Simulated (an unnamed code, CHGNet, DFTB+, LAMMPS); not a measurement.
# How well does each level of theory give the lattice parameter a of rhombohedral A7 Bi?

Reference value: 4.533 Å (measured, low temperature, zero-point motion not removed, hexagonal setting; as tabulated in Arnaud et al. (2016), arXiv:1602.08959).

```csv
level (code),value (Å)
MEAM Bi.meam (LAMMPS),4.591
GFN1-xTB as cut by DFTB+,4.455
CHGNet-r²SCAN,4.945
LDA (unnamed code),___
PBE (unnamed code),4.580
PBE-D4 (unnamed code),4.531
PBEsol-D3(BJ) (unnamed code),___
r²SCAN-D4 (unnamed code),4.520
r²SCAN+rVV10 (unnamed code),4.519
B3LYP (VWN-RPA form) (unnamed code),___
HSE06 (unnamed code),___
Hartree–Fock (unnamed code),4.399
```

### Question
Some entries are withheld; supply them.

### Answer

- LDA (unnamed code), value (Å): 4.492
- PBEsol-D3(BJ) (unnamed code), value (Å): 4.472
- B3LYP (VWN-RPA form) (unnamed code), value (Å): 4.540
- HSE06 (unnamed code), value (Å): 4.513

Differences against the reference: MEAM Bi.meam +1.28 %, GFN1-xTB as cut by DFTB+ -1.72 %, CHGNet-r²SCAN +9.09 %, LDA -0.90 %, PBE +1.04 %, PBE-D4 -0.04 %, PBEsol-D3(BJ) -1.35 %, r²SCAN-D4 -0.29 %, r²SCAN+rVV10 -0.31 %, B3LYP (VWN-RPA form) +0.15 %, HSE06 -0.44 %, Hartree–Fock -2.96 %.

Once the reference is moved by up to 0.33 % (a margin picked here for doubts on the reference and the settings, and for temperature and zero-point motion) and values within 0.10 % count as equal, the nearest can be PBE-D4 (-0.04 %), B3LYP (VWN-RPA form) (+0.15 %), r²SCAN-D4 (-0.29 %), r²SCAN+rVV10 (-0.31 %) or HSE06 (-0.44 %). Farthest off of all the levels shown: CHGNet-r²SCAN (+9.09 %).

A close a doesn't make a good cell here. B3LYP's layers have moved apart, with c at 14.00 Å against 12.19 Å in PBE, so its near match in a says little. In Hartree–Fock c is 22.72 Å, and its a is that of nearly separate layers.

The reference isn't brought to a static lattice, while the calculations are for one, so the differences are not the levels' errors alone.  Density-functional levels without +SOC have no spin–orbit coupling. GFN1-xTB as cut by DFTB+: the method was fitted mainly to molecules. GFN1-xTB as cut by DFTB+: codes differ in how they cut the long-range tail of xTB's charge interaction in a crystal, so the value belongs to this code. LDA: LDA has no dispersion term either, though it tends to give short spacings of layers, chains or molecules. PBE, B3LYP (VWN-RPA form), HSE06, Hartree–Fock: the cell comes from a level without a dispersion term, which matters for the spacing of layers, chains or molecules. Cutoffs and k meshes differ between the levels. The unnamed code's density-functional and Hartree–Fock values are scalar-relativistic unless marked +SOC, with PAW data made under PBE.

Empirical potentials (MEAM Bi.meam) are fitted to chosen data: where that held the value shown, agreement is built in, and what lay outside the fit can be far off. Machine-learned potentials (CHGNet-r²SCAN) are trained on DFT data: a solid inside that data is no test of them.

Differences are worked out from the printed values.
